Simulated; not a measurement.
**MgNH (triplet): from Hartree-Fock to the top rungs at distance N1–Mg2 = 3.548 Å, 6-31G**

Aim: climb from Hartree-Fock through coupled cluster and multireference methods for MgNH (triplet) at one geometry and basis, and see what each rung misses.

Method: 6-31G, core rule «outside noble gas», up to 6 orbitals frozen; program: unnamed code, Gaussian basis.

Plan: UHF; CCSD(T) on ROHF; CCSD(T) on UHF; BCCD(T) on ROHF; CISD as a restricted active space (open shells left free, so some higher excitations enter); CCSDT(Q) on ROHF; CCSDT(Q) on UHF; CISDTQ; CCSDTQ on ROHF; CCSDTQ on UHF; CASSCF and MRCISD+Q, 4 electrons in 4 orbitals; CASSCF and NEVPT2, 4 electrons in 4 orbitals; CASSCF and MRCISD+Q, 8 electrons in 9 orbitals; CASSCF and NEVPT2, 8 electrons in 9 orbitals; Full CI.

29 further runs of the same task are left out: 14 for a known fault of the program, 12 that didn't finish, 3 set aside as unsound or not needed. Runs told in other sessions of the task aren't counted.

### Step 1. What is computed

The geometry derives from a PBE0/def2-TZVP stationary point (not a proven minimum). One bond is set to the value named and the two fragments are kept rigid.

3 atoms, charge 0, spin multiplicity 3.

Atoms are counted from 1 here; the program's logs count them from 0.

Bond lengths: N1–H3 1.011 Å.

In the tables R marks a restricted open-shell determinant and U an unrestricted one; 'valence' is the active space of 8 electrons in 9 orbitals; 'pair' is the active space of 4 electrons in 4 orbitals; energies count from the table's Hartree-Fock row.

### Step 2. UHF

The input, in.yaml:

```yaml
crystal:
  periodic: [false, false, false]
  atoms:
    - {symbol: N, position_ang: [0.000000, 0.000000, 0.845667]}
    - {symbol: Mg, position_ang: [0.000000, 0.000000, -2.702333]}
    - {symbol: H, position_ang: [0.000000, 0.000000, 1.856667]}
basis:
  gaussian: {orbitals: 6-31G}
magnetization: {spin_polarized: true, initial_magnetization: 2}
hamiltonian: {xc: hf}
output: {orbitals: {seedname: orbitals}}
```

The run is started by

```console
> dft run in.yaml --threads 1 --pin off --events-out ev --progress --plain --max-ram 2393MiB
```

Standard output:

```text
Functional definition: HF
  name "HF"
  cite "Fock, Z. Phys. 61, 126 (1930) doi:10.1007/BF01340294"
  parent pbe
  exchange = exact_x
  correlation = 0
296 factors; integrals over basis functions are off by at most 3.8e-4 eV
mean field evaluation 1: about -6925.9934 eV, gradient 6.8e0 eV
mean field evaluation 2: about -6926.0064 eV, gradient 6.8e0 eV
mean field evaluation 4: about -6926.3173 eV, gradient 5.3e-1 eV
mean field evaluation 8: about -6926.3227 eV, gradient 4.2e-3 eV
mean field evaluation 16: about -6925.6557 eV, gradient 2.8e0 eV
mean field evaluation 32: about -6918.6102 eV, gradient 6.9e0 eV
mean field evaluation 64: about -6926.2775 eV, gradient 4.7e-1 eV
mean field -6926.32265351 eV, -254.5376626863 hartree, gradient 6.7e-6 eV, S^2 2.015587; 0 other end points of the search recorded, 0 dependent functions left out
reference -6926.32265351 eV, -254.5376626863 hartree; 11, 9 occupied and 13, 15 virtual orbitals, 296 factors
Total energy: -6926.32265351 eV, -254.5376626863 hartree
```

Wall time 0.21 s (1 thread of Arm Neoverse V2, shared host).

From the report: ⟨S²⟩ of the determinant 2.016 (pure triplet: 2.00).

### Step 3. CCSD(T) on ROHF

Edit in.yaml of step 2 so:

```diff
@@ -8,4 +8,4 @@
   gaussian: {orbitals: 6-31G}
-magnetization: {spin_polarized: true, initial_magnetization: 2}
-hamiltonian: {xc: hf}
-output: {orbitals: {seedname: orbitals}}
+magnetization: {spin_polarized: false, initial_magnetization: 2}
+correlation: {method: ccsd_t, electrons: outside_noble_gas}
+output: {forces: true}
```

Same command.

Standard output (excerpt; [...] marks lines left out):

```text
Functional definition: HF
  name "HF"
  cite "Fock, Z. Phys. 61, 126 (1930) doi:10.1007/BF01340294"
  parent pbe
[...]
296 factors; integrals over basis functions are off by at most 3.8e-4 eV
[...]
mean field -6926.19389358 eV, -254.5329308461 hartree, gradient 6.9e-7 eV, S^2 2.000000; 4 other end points of the search recorded, 0 dependent functions left out
[...]
determinant -6926.19389358 eV, -254.5329308461 hartree, with singles and doubles -6929.06242031 eV, -254.6383472592 hartree
determinant -6922.27972056 eV, -254.3890876407 hartree, with singles and doubles -6925.50198827 eV, -254.5075037950 hartree
determinant -6921.66286825 eV, -254.3664187365 hartree, with singles and doubles -6924.94185329 eV, -254.4869192141 hartree
6 core orbitals not correlated: weight in the atoms' cores, before any rotation towards them, 1.000 or more for the frozen orbitals, at most 0.000 for the correlated occupied ones
reference -6926.19389358 eV, -254.5329308461 hartree; 5, 3 occupied and 13, 15 virtual orbitals, 296 factors
second order -2.04437721 eV of doubles, -0.06894959 eV of singles
cycle   1  -2.86839937 eV  change    1.3e-4 eV  update   5.0e-4
[...]
cycle  10  -2.86864206 eV  change   -3.0e-6 eV  update   8.6e-7
perturbative correction -0.01547424 eV, -0.0005686680 hartree
[...]
Total energy: -6929.07800988 eV, -254.6389201655 hartree
Atom 0 at     0.000000     0.000000     0.845667 Å, force    -0.000000    -0.000000    -1.894671 eV/Å
Atom 1 at     0.000000     0.000000    -2.702333 Å, force     0.000000    -0.000000    -0.045790 eV/Å
Atom 2 at     0.000000     0.000000     1.856667 Å, force    -0.000000     0.000000     1.940460 eV/Å
Dipole moment:    -0.000000     0.000000     0.604792 e Å
```

It took 0.87 s on 1 thread of Arm Neoverse V2, shared host.

From the report: correlation -2.8841 eV; T1 0.018; largest double amplitude 0.12.

### Step 4. CCSD(T) on UHF

Edit in.yaml of step 3 so:

```diff
@@ -8,3 +8,3 @@
   gaussian: {orbitals: 6-31G}
-magnetization: {spin_polarized: false, initial_magnetization: 2}
+magnetization: {spin_polarized: true, initial_magnetization: 2}
 correlation: {method: ccsd_t, electrons: outside_noble_gas}
```

Same command.

Standard output (excerpt; [...] marks lines left out):

```text
Functional definition: HF
  name "HF"
  cite "Fock, Z. Phys. 61, 126 (1930) doi:10.1007/BF01340294"
  parent pbe
[...]
296 factors; integrals over basis functions are off by at most 3.8e-4 eV
[...]
mean field -6926.32265351 eV, -254.5376626863 hartree, gradient 3.8e-6 eV, S^2 2.015587; 12 other end points of the search recorded, 0 dependent functions left out
determinant -6926.32265351 eV, -254.5376626863 hartree, with singles and doubles -6929.06343999 eV, -254.6383847318 hartree
determinant -6923.57702843 eV, -254.4367628257 hartree, with singles and doubles -6926.04554080 eV, -254.5274789821 hartree
determinant -6923.54024544 eV, -254.4354110757 hartree, with singles and doubles -6926.09761940 eV, -254.5293928353 hartree
determinant -6923.37973739 eV, -254.4295125139 hartree, with singles and doubles -6926.57116970 eV, -254.5467954880 hartree
[...]
6 core orbitals not correlated: weight in the atoms' cores, before any rotation towards them, 1.000 or more for the frozen orbitals, at most 0.000 for the correlated occupied ones
reference -6926.32265351 eV, -254.5376626863 hartree; 5, 3 occupied and 13, 15 virtual orbitals, 296 factors
second order -2.01822649 eV of doubles, -0.00000000 eV of singles
cycle   1  -2.74050924 eV  change    2.8e-4 eV  update   5.2e-4
[...]
cycle  13  -2.74059716 eV  change    1.0e-7 eV  update   7.8e-8
perturbative correction -0.01559603 eV, -0.0005731434 hartree
[...]
Total energy: -6929.07884669 eV, -254.6389509177 hartree
Atom 0 at     0.000000     0.000000     0.845667 Å, force     0.000000    -0.000000    -1.894334 eV/Å
Atom 1 at     0.000000     0.000000    -2.702333 Å, force     0.000000     0.000000    -0.045882 eV/Å
Atom 2 at     0.000000     0.000000     1.856667 Å, force    -0.000000    -0.000000     1.940216 eV/Å
Dipole moment:    -0.000000     0.000000     0.604747 e Å
```

Wall time 1.1 s (1 thread of Arm Neoverse V2, shared host).

From the report: ⟨S²⟩ of the determinant 2.016 (pure triplet: 2.00); correlation -2.7562 eV; T1 0.011; largest double amplitude 0.12.

### Step 5. BCCD(T) on ROHF

Edit in.yaml of step 4 so:

```diff
@@ -8,4 +8,3 @@
   gaussian: {orbitals: 6-31G}
-magnetization: {spin_polarized: true, initial_magnetization: 2}
-correlation: {method: ccsd_t, electrons: outside_noble_gas}
-output: {forces: true}
+magnetization: {spin_polarized: false, initial_magnetization: 2}
+correlation: {method: bccd_t, electrons: outside_noble_gas}
```

Launched as before.

Standard output (excerpt; [...] marks lines left out):

```text
Functional definition: HF
  name "HF"
  cite "Fock, Z. Phys. 61, 126 (1930) doi:10.1007/BF01340294"
  parent pbe
[...]
296 factors; integrals over basis functions are off by at most 3.8e-4 eV
[...]
mean field -6926.19389358 eV, -254.5329308461 hartree, gradient 6.9e-7 eV, S^2 2.000000; 4 other end points of the search recorded, 0 dependent functions left out
[...]
determinant -6926.19389358 eV, -254.5329308461 hartree, with singles and doubles -6929.06242031 eV, -254.6383472592 hartree
determinant -6922.27972056 eV, -254.3890876407 hartree, with singles and doubles -6925.50198827 eV, -254.5075037950 hartree
determinant -6921.66286825 eV, -254.3664187365 hartree, with singles and doubles -6924.94185329 eV, -254.4869192141 hartree
6 core orbitals not correlated: weight in the atoms' cores, before any rotation towards them, 1.000 or more for the frozen orbitals, at most 0.000 for the correlated occupied ones
reference -6926.19389358 eV, -254.5329308461 hartree; 5, 3 occupied and 13, 15 virtual orbitals, 296 factors
second order -2.04437721 eV of doubles, -0.06894959 eV of singles
cycle   1  -2.86865098 eV  change   -1.2e-4 eV  update   3.4e-3
[...]
cycle  10  -2.86693318 eV  change   -2.4e-6 eV  update   5.0e-6
perturbative correction -0.01690686 eV, -0.0006213155 hartree
Total energy: -6929.07773362 eV, -254.6389100128 hartree
```

It took 0.81 s on 1 thread of Arm Neoverse V2, shared host.

From the report: correlation -2.8838 eV; largest double amplitude 0.12.

### Step 6. CISD as a restricted active space (open shells left free, so some higher excitations enter)

Edit in.yaml of step 5 so:

```diff
@@ -9,2 +9,2 @@
 magnetization: {spin_polarized: false, initial_magnetization: 2}
-correlation: {method: bccd_t, electrons: outside_noble_gas}
+correlation: {active_space: {ras: {orbitals: [3, 2, 13], electrons: 8, max_holes: 2, max_particles: 2}, fixed_orbitals: true}}
```

The command is unchanged.

Standard output:

```text
Functional definition: HF
  name "HF"
  cite "Fock, Z. Phys. 61, 126 (1930) doi:10.1007/BF01340294"
  parent pbe
  exchange = exact_x
  correlation = 0
296 factors; integrals over basis functions are off by at most 3.8e-4 eV
mean field evaluation 1: about -6919.7394 eV, gradient 2.8e1 eV
mean field evaluation 2: about -6919.7478 eV, gradient 2.7e1 eV
mean field evaluation 4: about -6921.2492 eV, gradient 1.6e1 eV
mean field evaluation 8: about -6921.5375 eV, gradient 8.1e0 eV
mean field evaluation 16: about -6922.2796 eV, gradient 8.0e-2 eV
mean field evaluation 32: about -6921.3983 eV, gradient 1.2e1 eV
mean field evaluation 64: about -6921.7593 eV, gradient 5.3e-1 eV
mean field evaluation 96: about -6921.6629 eV, gradient 6.8e-4 eV
mean field -6926.19389358 eV, -254.5329308461 hartree, gradient 6.9e-7 eV, S^2 2.000000; 4 other end points of the search recorded, 0 dependent functions left out
reference -6926.19389358 eV, -254.5329308461 hartree; 11, 9 occupied and 13, 15 virtual orbitals, 296 factors
state -6928.88236904 eV, -254.6317304970 hartree
Total energy: -6928.88236904 eV, -254.6317304970 hartree
```

It took 0.81 s on 1 thread of Arm Neoverse V2, shared host.

From the report: 3,908 determinants.

### Step 7. CCSDT(Q) on ROHF

Edit in.yaml of step 6 so:

```diff
@@ -9,2 +9,2 @@
 magnetization: {spin_polarized: false, initial_magnetization: 2}
-correlation: {active_space: {ras: {orbitals: [3, 2, 13], electrons: 8, max_holes: 2, max_particles: 2}, fixed_orbitals: true}}
+correlation: {method: ccsdt_q, electrons: outside_noble_gas}
```

Launched as before.

Standard output (excerpt; [...] marks lines left out):

```text
Functional definition: HF
  name "HF"
  cite "Fock, Z. Phys. 61, 126 (1930) doi:10.1007/BF01340294"
  parent pbe
[...]
491 factors; integrals over basis functions are off by at most 1.5e-7 eV
[...]
mean field -6926.19388989 eV, -254.5329307105 hartree, gradient 6.9e-7 eV, S^2 2.000000; 4 other end points of the search recorded, 0 dependent functions left out
[...]
determinant -6926.19388989 eV, -254.5329307105 hartree, with singles and doubles -6929.06242866 eV, -254.6383475660 hartree
determinant -6922.27972570 eV, -254.3890878296 hartree, with singles and doubles -6925.50199972 eV, -254.5075042160 hartree
determinant -6921.66288370 eV, -254.3664193043 hartree, with singles and doubles -6924.94189525 eV, -254.4869207563 hartree
6 core orbitals not correlated: weight in the atoms' cores, before any rotation towards them, 1.000 or more for the frozen orbitals, at most 0.000 for the correlated occupied ones
reference -6926.19388989 eV, -254.5329307105 hartree; 5, 3 occupied and 13, 15 virtual orbitals, 491 factors
second order -2.04441258 eV of doubles, -0.06894873 eV of singles
cycle   1  -2.59094772 eV  change   -4.8e-1 eV  update   8.0e-2
[...]
cycle  20  -2.88808907 eV  change   -4.8e-7 eV  update   3.5e-7
perturbative correction -0.00235355 eV, -0.0000864913 hartree
Total energy: -6929.08433250 eV, -254.6391525175 hartree
```

It took 2.6 s on 1 thread of Arm Neoverse V2, shared host.

From the report: correlation -2.8904 eV; T1 0.018; largest double amplitude 0.12.

### Step 8. CCSDT(Q) on UHF

Edit in.yaml of step 7 so:

```diff
@@ -8,3 +8,3 @@
   gaussian: {orbitals: 6-31G}
-magnetization: {spin_polarized: false, initial_magnetization: 2}
+magnetization: {spin_polarized: true, initial_magnetization: 2}
 correlation: {method: ccsdt_q, electrons: outside_noble_gas}
```

Launched as before.

Standard output (excerpt; [...] marks lines left out):

```text
Functional definition: HF
  name "HF"
  cite "Fock, Z. Phys. 61, 126 (1930) doi:10.1007/BF01340294"
  parent pbe
[...]
491 factors; integrals over basis functions are off by at most 1.5e-7 eV
[...]
mean field -6926.32264870 eV, -254.5376625096 hartree, gradient 3.8e-6 eV, S^2 2.015590; 12 other end points of the search recorded, 0 dependent functions left out
determinant -6926.32264870 eV, -254.5376625096 hartree, with singles and doubles -6929.06344873 eV, -254.6383850530 hartree
determinant -6923.57705837 eV, -254.4367639262 hartree, with singles and doubles -6926.04557354 eV, -254.5274801854 hartree
determinant -6923.54028136 eV, -254.4354123958 hartree, with singles and doubles -6926.09764233 eV, -254.5293936780 hartree
determinant -6923.37975179 eV, -254.4295130430 hartree, with singles and doubles -6926.57120723 eV, -254.5467968671 hartree
determinant -6923.30300974 eV, -254.4266928245 hartree, with singles and doubles -6926.55713568 eV, -254.5462797473 hartree
determinant -6923.10836668 eV, -254.4195398240 hartree, with singles and doubles -6925.63801273 eV, -254.5125026018 hartree
determinant -6922.88176075 eV, -254.4112122098 hartree, with singles and doubles -6925.92855588 eV, -254.5231798655 hartree
6 core orbitals not correlated: weight in the atoms' cores, before any rotation towards them, 1.000 or more for the frozen orbitals, at most 0.000 for the correlated occupied ones
reference -6926.32264870 eV, -254.5376625096 hartree; 5, 3 occupied and 13, 15 virtual orbitals, 491 factors
second order -2.01825952 eV of doubles, -0.00000000 eV of singles
cycle   1  -2.46678518 eV  change   -4.5e-1 eV  update   7.9e-2
[...]
cycle  20  -2.76028243 eV  change   -4.5e-7 eV  update   3.8e-7
perturbative correction -0.00236830 eV, -0.0000870333 hartree
Total energy: -6929.08529943 eV, -254.6391880512 hartree
```

It took 2.6 s on 1 thread of Arm Neoverse V2, shared host.

From the report: ⟨S²⟩ of the determinant 2.016 (pure triplet: 2.00); correlation -2.7627 eV; T1 0.011; largest double amplitude 0.12.

### Step 9. CISDTQ

Edit in.yaml of step 8 so:

```diff
@@ -8,3 +8,3 @@
   gaussian: {orbitals: 6-31G}
-magnetization: {spin_polarized: true, initial_magnetization: 2}
-correlation: {method: ccsdt_q, electrons: outside_noble_gas}
+magnetization: {spin_polarized: false, initial_magnetization: 2}
+correlation: {active_space: {ras: {orbitals: [3, 2, 13], electrons: 8, max_holes: 4, max_particles: 4}, fixed_orbitals: true}}
```

Same command.

Standard output:

```text
Functional definition: HF
  name "HF"
  cite "Fock, Z. Phys. 61, 126 (1930) doi:10.1007/BF01340294"
  parent pbe
  exchange = exact_x
  correlation = 0
296 factors; integrals over basis functions are off by at most 3.8e-4 eV
mean field evaluation 1: about -6919.7394 eV, gradient 2.8e1 eV
mean field evaluation 2: about -6919.7478 eV, gradient 2.7e1 eV
mean field evaluation 4: about -6921.2492 eV, gradient 1.6e1 eV
mean field evaluation 8: about -6921.5375 eV, gradient 8.1e0 eV
mean field evaluation 16: about -6922.2796 eV, gradient 8.0e-2 eV
mean field evaluation 32: about -6921.3983 eV, gradient 1.2e1 eV
mean field evaluation 64: about -6921.7593 eV, gradient 5.3e-1 eV
mean field evaluation 96: about -6921.6629 eV, gradient 6.8e-4 eV
mean field -6926.19389358 eV, -254.5329308461 hartree, gradient 6.9e-7 eV, S^2 2.000000; 4 other end points of the search recorded, 0 dependent functions left out
reference -6926.19389358 eV, -254.5329308461 hartree; 11, 9 occupied and 13, 15 virtual orbitals, 296 factors
state -6929.07997449 eV, -254.6389923633 hartree
Total energy: -6929.07997449 eV, -254.6389923633 hartree
```

It took 5.5 s on 1 thread of Arm Neoverse V2, shared host.

From the report: 276,300 determinants.

### Step 10. CCSDTQ on ROHF

Edit in.yaml of step 9 so:

```diff
@@ -9,2 +9,2 @@
 magnetization: {spin_polarized: false, initial_magnetization: 2}
-correlation: {active_space: {ras: {orbitals: [3, 2, 13], electrons: 8, max_holes: 4, max_particles: 4}, fixed_orbitals: true}}
+correlation: {method: ccsdtq, electrons: outside_noble_gas}
```

Same command.

Standard output (excerpt; [...] marks lines left out):

```text
Functional definition: HF
  name "HF"
  cite "Fock, Z. Phys. 61, 126 (1930) doi:10.1007/BF01340294"
  parent pbe
[...]
491 factors; integrals over basis functions are off by at most 1.5e-7 eV
[...]
mean field -6926.19388989 eV, -254.5329307105 hartree, gradient 6.9e-7 eV, S^2 2.000000; 4 other end points of the search recorded, 0 dependent functions left out
[...]
determinant -6926.19388989 eV, -254.5329307105 hartree, with singles and doubles -6929.06242866 eV, -254.6383475660 hartree
determinant -6922.27972570 eV, -254.3890878296 hartree, with singles and doubles -6925.50199972 eV, -254.5075042160 hartree
determinant -6921.66288370 eV, -254.3664193043 hartree, with singles and doubles -6924.94189525 eV, -254.4869207563 hartree
6 core orbitals not correlated: weight in the atoms' cores, before any rotation towards them, 1.000 or more for the frozen orbitals, at most 0.000 for the correlated occupied ones
reference -6926.19388989 eV, -254.5329307105 hartree; 5, 3 occupied and 13, 15 virtual orbitals, 491 factors
second order -2.04441258 eV of doubles, -0.06894873 eV of singles
cycle   1  -2.59094772 eV  change   -4.8e-1 eV  update   8.0e-2
[...]
cycle  24  -2.89088761 eV  change   -3.4e-8 eV  update   5.5e-7
Total energy: -6929.08477749 eV, -254.6391688705 hartree
```

Run time: 21 s. Hardware: 1 thread of Arm Neoverse V2, shared host.

From the report: correlation -2.8909 eV; T1 0.018; largest double amplitude 0.12.

### Step 11. CCSDTQ on UHF

Edit in.yaml of step 10 so:

```diff
@@ -8,3 +8,3 @@
   gaussian: {orbitals: 6-31G}
-magnetization: {spin_polarized: false, initial_magnetization: 2}
+magnetization: {spin_polarized: true, initial_magnetization: 2}
 correlation: {method: ccsdtq, electrons: outside_noble_gas}
```

Launched as before.

Standard output (excerpt; [...] marks lines left out):

```text
Functional definition: HF
  name "HF"
  cite "Fock, Z. Phys. 61, 126 (1930) doi:10.1007/BF01340294"
  parent pbe
[...]
491 factors; integrals over basis functions are off by at most 1.5e-7 eV
[...]
mean field -6926.32264870 eV, -254.5376625096 hartree, gradient 3.8e-6 eV, S^2 2.015590; 12 other end points of the search recorded, 0 dependent functions left out
determinant -6926.32264870 eV, -254.5376625096 hartree, with singles and doubles -6929.06344873 eV, -254.6383850530 hartree
determinant -6923.57705837 eV, -254.4367639262 hartree, with singles and doubles -6926.04557354 eV, -254.5274801854 hartree
determinant -6923.54028136 eV, -254.4354123958 hartree, with singles and doubles -6926.09764233 eV, -254.5293936780 hartree
determinant -6923.37975179 eV, -254.4295130430 hartree, with singles and doubles -6926.57120723 eV, -254.5467968671 hartree
determinant -6923.30300974 eV, -254.4266928245 hartree, with singles and doubles -6926.55713568 eV, -254.5462797473 hartree
determinant -6923.10836668 eV, -254.4195398240 hartree, with singles and doubles -6925.63801273 eV, -254.5125026018 hartree
determinant -6922.88176075 eV, -254.4112122098 hartree, with singles and doubles -6925.92855588 eV, -254.5231798655 hartree
6 core orbitals not correlated: weight in the atoms' cores, before any rotation towards them, 1.000 or more for the frozen orbitals, at most 0.000 for the correlated occupied ones
reference -6926.32264870 eV, -254.5376625096 hartree; 5, 3 occupied and 13, 15 virtual orbitals, 491 factors
second order -2.01825952 eV of doubles, -0.00000000 eV of singles
cycle   1  -2.46678518 eV  change   -4.5e-1 eV  update   7.9e-2
[...]
cycle  25  -2.76308448 eV  change    7.4e-8 eV  update   8.2e-7
Total energy: -6929.08573318 eV, -254.6392039914 hartree
```

It took 22 s on 1 thread of Arm Neoverse V2, shared host.

From the report: ⟨S²⟩ of the determinant 2.016 (pure triplet: 2.00); correlation -2.7631 eV; T1 0.011; largest double amplitude 0.12.

[end of part 1 of 2]
